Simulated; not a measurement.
# AlMgH (singlet): correlated methods under varied settings at distance Al1–Mg2 = 2.259 Å

Aim: run AlMgH (singlet) at one geometry under a spread of methods and options, and see what each costs and gives.

Computed with an electronic-structure code, Gaussian basis. Level: the settings change from run to run.

15 further runs of the same task are left out: 1 for a mislabelled method, 8 that didn't finish, 6 set aside as unsound or not needed.

### 1 The geometry

The geometry derives from a PBE0/def2-TZVP stationary point (not a proven minimum). One bond is set to the value named and the two fragments are kept rigid.

3 atoms, charge 0, spin multiplicity 1.

Atoms are counted from 1 here; the program's logs count them from 0.

Bond lengths: Al1–Mg2 2.259 Å, Al1–H3 1.697 Å, Mg2–H3 2.176 Å. Angles: Mg2–Al1–H3 64.9°, Al1–Mg2–H3 45.0°, Al1–H3–Mg2 70.1°.

### 2 MP2 on RHF/STO-3G

Contents of in.yaml:

```yaml
crystal:
  periodic: [false, false, false]
  atoms:
    - {symbol: Al, position_ang: [0.000000, -0.050510, 1.062993]}
    - {symbol: Mg, position_ang: [0.000000, -0.006161, -1.195572]}
    - {symbol: H, position_ang: [0.000000, 1.500655, 0.374215]}
basis:
  gaussian: {orbitals: STO-3G}
magnetization: {spin_polarized: false}
correlation: {method: mp2, electrons: valence}
```

Started as:

```sh
> dft run in.yaml --threads 1 --pin off --events-out ev --progress --plain --max-ram 2393MiB
```

Output:

```text
Functional definition: HF
  name "HF"
  cite "Fock, Z. Phys. 61, 126 (1930) doi:10.1007/BF01340294"
  parent pbe
  exchange = exact_x
  correlation = 0
188 factors; integrals over basis functions are off by at most 4.1e-4 eV
mean field evaluation 1: about -11877.2804 eV, gradient 1.0e1 eV
mean field evaluation 2: about -11877.3005 eV, gradient 1.0e1 eV
mean field evaluation 4: about -11877.9845 eV, gradient 4.2e-1 eV
mean field evaluation 8: about -11877.9855 eV, gradient 4.4e-4 eV
mean field -11877.98549677 eV, -436.5079158186 hartree, gradient 2.3e-6 eV, S^2 0.000000; 0 other end points of the search recorded, 0 dependent functions left out; unrestricted orbitals would lower it
6 core orbitals not correlated, not the lowest: weight in the atoms' cores, before any rotation towards them, 0.999 or more for the frozen orbitals, at most 0.000 for the correlated occupied ones
reference -11877.98549677 eV, -436.5079158186 hartree; 7, 7 occupied and 6, 6 virtual orbitals, 188 factors
second order -1.94391871 eV of doubles, -0.00000000 eV of singles
Total energy: -11879.92941548 eV, -436.5793535134 hartree
```

Wall time 0.09 s (1 thread of Intel Xeon Platinum 8488C, shared host).

### 3 CCSD(T) on UHF/STO-3G

in.yaml: that of step 2 with these lines changed.

```diff
@@ -8,3 +8,3 @@
   gaussian: {orbitals: STO-3G}
-magnetization: {spin_polarized: false}
-correlation: {method: mp2, electrons: valence}
+magnetization: {spin_polarized: true, initial_magnetization: 0}
+correlation: {method: ccsd_t, electrons: outside_noble_gas, diis_vectors: 2}
```

Same command.

Output:

```text
Functional definition: HF
  name "HF"
  cite "Fock, Z. Phys. 61, 126 (1930) doi:10.1007/BF01340294"
  parent pbe
  exchange = exact_x
  correlation = 0
188 factors; integrals over basis functions are off by at most 4.1e-4 eV
mean field evaluation 1: about -11877.1978 eV, gradient 7.3e0 eV
mean field evaluation 2: about -11877.2861 eV, gradient 7.3e0 eV
mean field evaluation 4: about -11877.9836 eV, gradient 3.1e-1 eV
mean field evaluation 8: about -11877.9855 eV, gradient 4.8e-3 eV
mean field evaluation 16: about -11878.0119 eV, gradient 4.8e-1 eV
mean field evaluation 32: about -11877.9855 eV, gradient 4.1e-3 eV
mean field evaluation 64: about -11874.8008 eV, gradient 2.6e-1 eV
mean field evaluation 96: about -11877.9855 eV, gradient 2.0e-6 eV
mean field -11878.01840549 eV, -436.5091251917 hartree, gradient 7.6e-6 eV, S^2 0.229183; 7 other end points of the search recorded, 0 dependent functions left out
determinant -11878.01840549 eV, -436.5091251917 hartree, with singles and doubles -11880.18851325 eV, -436.5888751808 hartree
determinant -11874.81972597 eV, -436.3915758875 hartree, with singles and doubles -11876.57032117 eV, -436.4559090745 hartree
determinant -11877.98549677 eV, -436.5079158186 hartree, with singles and doubles -11880.19876118 eV, -436.5892517856 hartree
determinant -11878.01840549 eV, -436.5091251917 hartree, with singles and doubles -11880.18786190 eV, -436.5888512444 hartree
determinant -11877.98549677 eV, -436.5079158186 hartree, with singles and doubles -11880.19798058 eV, -436.5892230989 hartree
10 core orbitals not correlated: weight in the atoms' cores, before any rotation towards them, 1.000 or more for the frozen orbitals, at most 0.000 for the correlated occupied ones
reference -11877.98549677 eV, -436.5079158186 hartree; 3, 3 occupied and 6, 6 virtual orbitals, 188 factors
second order -1.43077777 eV of doubles, -0.00000000 eV of singles
cycle   1  -2.21248608 eV  change   -2.3e-6 eV  update   1.3e-6
perturbative correction -0.03074700 eV, -0.0011299312 hartree
Total energy: -11880.22872985 eV, -436.5903531137 hartree
```

Run time: 0.45 s. Hardware: 1 thread of Intel Xeon Platinum 8488C, shared host.

From the report: ⟨S²⟩ of the determinant 0.000 (pure singlet: 0.00); correlation -2.2432 eV; T1 0.020; largest double amplitude 0.21.

### 4 CCSD(T) on RHF/def2-SVP

Contents of in.yaml:

```yaml
crystal:
  periodic: [false, false, false]
  atoms:
    - {symbol: Al, position_ang: [0.000000, -0.050510, 1.062993]}
    - {symbol: Mg, position_ang: [0.000000, -0.006161, -1.195572]}
    - {symbol: H, position_ang: [0.000000, 1.500655, 0.374215]}
basis:
  gaussian: {orbitals: def2-SVP}
magnetization: {spin_polarized: false}
correlation: {method: ccsd_t, electrons: outside_noble_gas}
scf: {omitted_lower_state_checks: [cluster_reference]}
output: {forces: true}
```

Same command.

Output:

```text
Functional definition: HF
  name "HF"
  cite "Fock, Z. Phys. 61, 126 (1930) doi:10.1007/BF01340294"
  parent pbe
  exchange = exact_x
  correlation = 0
these checks for a lower state are left out or cut short: cluster_reference
355 factors; integrals over basis functions are off by at most 1.1e-3 eV
mean field evaluation 1: about -12023.2372 eV, gradient 6.5e0 eV
mean field evaluation 2: about -12023.2456 eV, gradient 6.5e0 eV
mean field evaluation 4: about -12023.5494 eV, gradient 4.8e-1 eV
mean field evaluation 8: about -12023.5527 eV, gradient 7.8e-5 eV
mean field evaluation 16: about -12020.8963 eV, gradient 1.7e1 eV
mean field evaluation 32: about -12020.8963 eV, gradient 1.7e1 eV
mean field -12023.55271963 eV, -441.8574125897 hartree, gradient 7.6e-7 eV, S^2 0.000000; 2 other end points of the search recorded, 0 dependent functions left out; unrestricted orbitals would lower it
10 core orbitals not correlated: weight in the atoms' cores, before any rotation towards them, 1.000 or more for the frozen orbitals, at most 0.000 for the correlated occupied ones
reference -12023.55271963 eV, -441.8574125897 hartree; 3, 3 occupied and 28, 28 virtual orbitals, 355 factors
second order -2.43070016 eV of doubles, -0.00000000 eV of singles
cycle   1  -2.93619244 eV  change   -5.1e-1 eV  update   8.9e-2
cycle   2  -3.19883324 eV  change   -2.6e-1 eV  update   4.2e-2
cycle   3  -3.22270123 eV  change   -2.4e-2 eV  update   1.4e-2
cycle   4  -3.22605617 eV  change   -3.4e-3 eV  update   5.8e-3
cycle   5  -3.22580153 eV  change    2.5e-4 eV  update   2.2e-3
cycle   6  -3.22521117 eV  change    5.9e-4 eV  update   8.6e-4
cycle   7  -3.22536517 eV  change   -1.5e-4 eV  update   3.6e-4
cycle   8  -3.22543005 eV  change   -6.5e-5 eV  update   1.3e-4
cycle   9  -3.22534024 eV  change    9.0e-5 eV  update   4.3e-5
cycle  10  -3.22536846 eV  change   -2.8e-5 eV  update   1.4e-5
cycle  11  -3.22536720 eV  change    1.3e-6 eV  update   5.4e-6
cycle  12  -3.22536794 eV  change   -7.4e-7 eV  update   2.3e-6
cycle  13  -3.22536650 eV  change    1.4e-6 eV  update   9.7e-7
perturbative correction -0.13003462 eV, -0.0047786843 hartree
the calculation of the forces begins
Total energy: -12026.90812075 eV, -441.9807213065 hartree
Atom 0 at     0.000000    -0.050510     1.062993 Å, force     0.000000    -0.082880     3.967893 eV/Å
Atom 1 at     0.000000    -0.006161    -1.195572 Å, force     0.000000     0.160016    -3.880090 eV/Å
Atom 2 at     0.000000     1.500655     0.374215 Å, force    -0.000000    -0.077136    -0.087803 eV/Å
Dipole moment:    -0.000000     0.052228    -0.248443 e Å
Checks for a lower state left out: cluster_reference
```

Run time: 0.88 s. Hardware: 1 thread of Intel Xeon Platinum 8488C, shared host.

From the report: correlation -3.3554 eV; T1 0.023; largest double amplitude 0.20.

### 5 CISDT/cc-pVDZ

Contents of in.yaml:

```yaml
crystal:
  periodic: [false, false, false]
  atoms:
    - {symbol: Al, position_ang: [0.000000, -0.050510, 1.062993]}
    - {symbol: Mg, position_ang: [0.000000, -0.006161, -1.195572]}
    - {symbol: H, position_ang: [0.000000, 1.500655, 0.374215]}
basis:
  gaussian: {orbitals: cc-pVDZ}
correlation: {active_space: {ras: {orbitals: [3, 0, 28], electrons: 6, max_holes: 3, max_particles: 3}, fixed_orbitals: true}}
scf: {lower_state_search: full}
output: {forces: true}
```

Launched as before.

Output:

```text
Functional definition: HF
  name "HF"
  cite "Fock, Z. Phys. 61, 126 (1930) doi:10.1007/BF01340294"
  parent pbe
  exchange = exact_x
  correlation = 0
388 factors; integrals over basis functions are off by at most 9.9e-4 eV
mean field evaluation 1: about -12027.4579 eV, gradient 6.5e0 eV
mean field evaluation 2: about -12027.4706 eV, gradient 6.5e0 eV
mean field evaluation 4: about -12027.7816 eV, gradient 4.8e-1 eV
mean field evaluation 8: about -12027.7850 eV, gradient 4.1e-4 eV
mean field evaluation 16: about -12027.7849 eV, gradient 7.8e-2 eV
mean field -12027.78496226 eV, -442.0129446375 hartree, gradient 1.6e-6 eV, S^2 0.000000; 1 other end points of the search recorded, 0 dependent functions left out
reference -12027.78496226 eV, -442.0129446375 hartree; 13, 13 occupied and 28, 28 virtual orbitals, 388 factors
state -12031.00064560 eV, -442.1311188207 hartree
the calculation of the forces begins
Total energy: -12031.00064560 eV, -442.1311188207 hartree
Atom 0 at     0.000000    -0.050510     1.062993 Å, force    -0.000000    -0.228889     4.167275 eV/Å
Atom 1 at     0.000000    -0.006161    -1.195572 Å, force     0.000000     0.188405    -3.989022 eV/Å
Atom 2 at     0.000000     1.500655     0.374215 Å, force    -0.000000     0.040484    -0.178254 eV/Å
Dipole moment:     0.000000     0.072615    -0.272104 e Å
```

Run time: 1.7 s. Hardware: 1 thread of Intel Xeon Platinum 8488C, shared host.

From the report: 107,137 determinants.

### 6 CCSDT(Q)/B on RHF/cc-pVDZ

Contents of in.yaml:

```yaml
crystal:
  periodic: [false, false, false]
  atoms:
    - {symbol: Al, position_ang: [0.000000, -0.050510, 1.062993]}
    - {symbol: Mg, position_ang: [0.000000, -0.006161, -1.195572]}
    - {symbol: H, position_ang: [0.000000, 1.500655, 0.374215]}
basis:
  gaussian: {orbitals: cc-pVDZ}
magnetization: {spin_polarized: false}
correlation: {method: ccsdt_q_b, electrons: outside_noble_gas}
```

Same command.

Output:

```text
Functional definition: HF
  name "HF"
  cite "Fock, Z. Phys. 61, 126 (1930) doi:10.1007/BF01340294"
  parent pbe
  exchange = exact_x
  correlation = 0
767 factors; integrals over basis functions are off by at most 1.5e-7 eV
mean field evaluation 1: about -12027.4577 eV, gradient 6.5e0 eV
mean field evaluation 2: about -12027.4706 eV, gradient 6.5e0 eV
mean field evaluation 4: about -12027.7816 eV, gradient 4.8e-1 eV
mean field evaluation 8: about -12027.7850 eV, gradient 4.1e-4 eV
mean field evaluation 16: about -12003.3966 eV, gradient 2.1e1 eV
mean field evaluation 32: about -12007.6582 eV, gradient 6.8e0 eV
mean field evaluation 64: about -12024.3677 eV, gradient 3.9e-3 eV
mean field -12027.78499610 eV, -442.0129458812 hartree, gradient 1.6e-6 eV, S^2 0.000000; 2 other end points of the search recorded, 0 dependent functions left out; unrestricted orbitals would lower it
determinant -12027.78499610 eV, -442.0129458812 hartree, with singles and doubles -12031.08765671 eV, -442.1343164202 hartree
determinant -12024.36767558 eV, -441.8873616686 hartree, with singles and doubles -12027.66616062 eV, -442.0085787579 hartree
10 core orbitals not correlated: weight in the atoms' cores, before any rotation towards them, 1.000 or more for the frozen orbitals, at most 0.000 for the correlated occupied ones
reference -12027.78499610 eV, -442.0129458812 hartree; 3, 3 occupied and 28, 28 virtual orbitals, 767 factors
second order -2.49816630 eV of doubles, -0.00000000 eV of singles
cycle   1  -3.01671203 eV  change   -5.2e-1 eV  update   9.7e-2
cycle   2  -3.40886995 eV  change   -3.9e-1 eV  update   5.0e-2
cycle   3  -3.45904793 eV  change   -5.0e-2 eV  update   2.0e-2
cycle   4  -3.46370495 eV  change   -4.7e-3 eV  update   9.2e-3
cycle   5  -3.46603943 eV  change   -2.3e-3 eV  update   3.7e-3
cycle   6  -3.46417608 eV  change    1.9e-3 eV  update   1.7e-3
cycle   7  -3.46364290 eV  change    5.3e-4 eV  update   6.3e-4
cycle   8  -3.46439584 eV  change   -7.5e-4 eV  update   2.8e-4
cycle   9  -3.46426816 eV  change    1.3e-4 eV  update   1.1e-4
cycle  10  -3.46418259 eV  change    8.6e-5 eV  update   4.7e-5
cycle  11  -3.46419944 eV  change   -1.7e-5 eV  update   1.9e-5
cycle  12  -3.46420867 eV  change   -9.2e-6 eV  update   8.7e-6
cycle  13  -3.46421572 eV  change   -7.0e-6 eV  update   3.6e-6
cycle  14  -3.46421201 eV  change    3.7e-6 eV  update   1.9e-6
cycle  15  -3.46421124 eV  change    7.7e-7 eV  update   9.1e-7
cycle  16  -3.46421193 eV  change   -6.9e-7 eV  update   4.6e-7
cycle  17  -3.46421214 eV  change   -2.1e-7 eV  update   2.2e-7
perturbative correction -0.00934773 eV, -0.0003435227 hartree
Total energy: -12031.25855597 eV, -442.1405968520 hartree
```

Wall time 2.6 s (1 thread of Intel Xeon Platinum 8488C, shared host).

From the report: correlation -3.4736 eV; T1 0.022; largest double amplitude 0.22.

### 7 MRCISD+Q(relaxed)(6,5)/6-31G

in.yaml: that of step 6 with these lines changed.

```diff
@@ -7,4 +7,4 @@
 basis:
-  gaussian: {orbitals: cc-pVDZ}
-magnetization: {spin_polarized: false}
-correlation: {method: ccsdt_q_b, electrons: outside_noble_gas}
+  gaussian: {orbitals: 6-31G}
+correlation: {method: fic_mrcisd_q_relaxed, electrons: valence, active_space: {window: {electrons: 6, orbitals: 5}}}
+accuracy: high
```

Launched as before.

Output:

```text
Functional definition: HF
  name "HF"
  cite "Fock, Z. Phys. 61, 126 (1930) doi:10.1007/BF01340294"
  parent pbe
  exchange = exact_x
  correlation = 0
602 factors; integrals over basis functions are off by at most 3.7e-9 eV
mean field evaluation 1: about -12026.2153 eV, gradient 5.3e0 eV
mean field evaluation 2: about -12026.2309 eV, gradient 5.4e0 eV
mean field evaluation 4: about -12026.4655 eV, gradient 3.7e-1 eV
mean field evaluation 8: about -12026.4676 eV, gradient 4.7e-4 eV
mean field -12026.46764668 eV, -441.9645341831 hartree, gradient 2.2e-8 eV, S^2 0.000000; 0 other end points of the search recorded, 0 dependent functions left out; unrestricted orbitals would lower it
reference -12026.46764668 eV, -441.9645341831 hartree; 13, 13 occupied and 15, 15 virtual orbitals, 602 factors
state -12027.54071598 eV, -442.0039687524 hartree
contracted CI cycle   1: correlation -0.00000000 eV, -0.0000000000 hartree, residual 6.32e0 eV
contracted CI cycle   2: correlation -1.19988639 eV, -0.0440950115 hartree, residual 2.48e0 eV
contracted CI cycle   3: correlation -1.35092027 eV, -0.0496454043 hartree, residual 1.05e0 eV
contracted CI cycle   4: correlation -1.38533234 eV, -0.0509100243 hartree, residual 5.85e-1 eV
contracted CI cycle   5: correlation -1.39688779 eV, -0.0513346794 hartree, residual 3.27e-1 eV
contracted CI cycle   6: correlation -1.40040918 eV, -0.0514640882 hartree, residual 1.99e-1 eV
contracted CI cycle   7: correlation -1.40159120 eV, -0.0515075264 hartree, residual 9.62e-2 eV
contracted CI cycle   8: correlation -1.40190609 eV, -0.0515190984 hartree, residual 5.28e-2 eV
contracted CI cycle   9: correlation -1.40199227 eV, -0.0515222656 hartree, residual 2.85e-2 eV
contracted CI cycle  10: correlation -1.40202081 eV, -0.0515233144 hartree, residual 1.59e-2 eV
contracted CI cycle  11: correlation -1.40202932 eV, -0.0515236271 hartree, residual 9.19e-3 eV
contracted CI cycle  12: correlation -1.40203196 eV, -0.0515237241 hartree, residual 4.50e-3 eV
contracted CI cycle  13: correlation -1.40203254 eV, -0.0515237455 hartree, residual 2.01e-3 eV
contracted CI cycle  14: correlation -1.40203265 eV, -0.0515237495 hartree, residual 8.71e-4 eV
contracted CI cycle  15: correlation -1.40203267 eV, -0.0515237502 hartree, residual 3.87e-4 eV
contracted CI cycle  16: correlation -1.40203267 eV, -0.0515237504 hartree, residual 2.06e-4 eV
contracted CI cycle  17: correlation -1.40203267 eV, -0.0515237504 hartree, residual 1.01e-4 eV
contracted CI cycle  18: correlation -1.40203267 eV, -0.0515237504 hartree, residual 4.60e-5 eV
contracted CI cycle  19: correlation -1.40203267 eV, -0.0515237504 hartree, residual 2.11e-5 eV
contracted CI cycle  20: correlation -1.40203267 eV, -0.0515237504 hartree, residual 9.38e-6 eV
contracted CI cycle  21: correlation -1.40203267 eV, -0.0515237504 hartree, residual 4.04e-6 eV
contracted CI cycle  22: correlation -1.40203267 eV, -0.0515237504 hartree, residual 1.81e-6 eV
state -12027.54071598 eV, -442.0039687524 hartree; corrected -12029.06111119 eV, -442.0598422457 hartree
state -12027.42110991 eV, -441.9995733104 hartree
contracted CI cycle   1: correlation -0.00000000 eV, -0.0000000000 hartree, residual 7.13e0 eV
contracted CI cycle   2: correlation -1.35612222 eV, -0.0498365723 hartree, residual 2.22e0 eV
contracted CI cycle   3: correlation -1.47827669 eV, -0.0543256665 hartree, residual 7.81e-1 eV
contracted CI cycle   4: correlation -1.49811672 eV, -0.0550547741 hartree, residual 4.44e-1 eV
contracted CI cycle   5: correlation -1.50410918 eV, -0.0552749929 hartree, residual 1.93e-1 eV
contracted CI cycle   6: correlation -1.50548262 eV, -0.0553254660 hartree, residual 1.02e-1 eV
contracted CI cycle   7: correlation -1.50585931 eV, -0.0553393091 hartree, residual 5.38e-2 eV
contracted CI cycle   8: correlation -1.50594542 eV, -0.0553424734 hartree, residual 1.93e-2 eV
contracted CI cycle   9: correlation -1.50595805 eV, -0.0553429376 hartree, residual 9.07e-3 eV
contracted CI cycle  10: correlation -1.50596051 eV, -0.0553430278 hartree, residual 3.62e-3 eV
contracted CI cycle  11: correlation -1.50596091 eV, -0.0553430425 hartree, residual 1.60e-3 eV
contracted CI cycle  12: correlation -1.50596099 eV, -0.0553430457 hartree, residual 6.75e-4 eV
contracted CI cycle  13: correlation -1.50596101 eV, -0.0553430463 hartree, residual 3.06e-4 eV
contracted CI cycle  14: correlation -1.50596101 eV, -0.0553430464 hartree, residual 1.40e-4 eV
contracted CI cycle  15: correlation -1.50596101 eV, -0.0553430465 hartree, residual 6.35e-5 eV
contracted CI cycle  16: correlation -1.50596101 eV, -0.0553430465 hartree, residual 3.11e-5 eV
contracted CI cycle  17: correlation -1.50596101 eV, -0.0553430465 hartree, residual 1.19e-5 eV
contracted CI cycle  18: correlation -1.50596101 eV, -0.0553430465 hartree, residual 4.67e-6 eV
contracted CI cycle  19: correlation -1.50596101 eV, -0.0553430465 hartree, residual 1.93e-6 eV
state -12027.42110991 eV, -441.9995733104 hartree; corrected -12029.03809425 eV, -442.0589963889 hartree
state -12027.54071598 eV, -442.0039687524 hartree; corrected -12029.06111119 eV, -442.0598422457 hartree
Total energy: -12029.06111119 eV, -442.0598422457 hartree
```

Run time: 2.8 s. Hardware: 1 thread of Intel Xeon Platinum 8488C, shared host.

From the report: 100 determinants; active occupations 2.00, 1.97, 1.81, 0.19, 0.03.

### 8 All runs side by side

```csv
level,correlated,functions,energy (eV),time
MP2 on RHF/STO-3G,valence,19,-11879.9294,0.09 s
CCSD(T) on UHF/STO-3G,outside noble gas,19,-11880.2287,0.45 s
CCSD(T) on RHF/def2-SVP,outside noble gas,41,-12026.9081,0.88 s
CISDT/cc-pVDZ,outside noble gas,41,-12031.0006,1.7 s
CCSDT(Q)/B on RHF/cc-pVDZ,outside noble gas,41,-12031.2586,2.6 s
"MRCISD+Q(relaxed)(6,5)/6-31G",valence,28,-12029.0611,2.8 s
```

### 9 Results

| quantity | value |
| --- | --- |
| runs | 6 |
| quickest | MP2 on RHF/STO-3G, 0.09 s |
| slowest | MRCISD+Q(relaxed)(6,5)/6-31G, 2.8 s |

What this shows: Total energies in different bases, with other cores or another treatment of relativity can't be set against each other. MRCISD+Q(relaxed)(6,5)/6-31G took 31 times as long as MP2 on RHF/STO-3G; the jobs differ in more than the method.
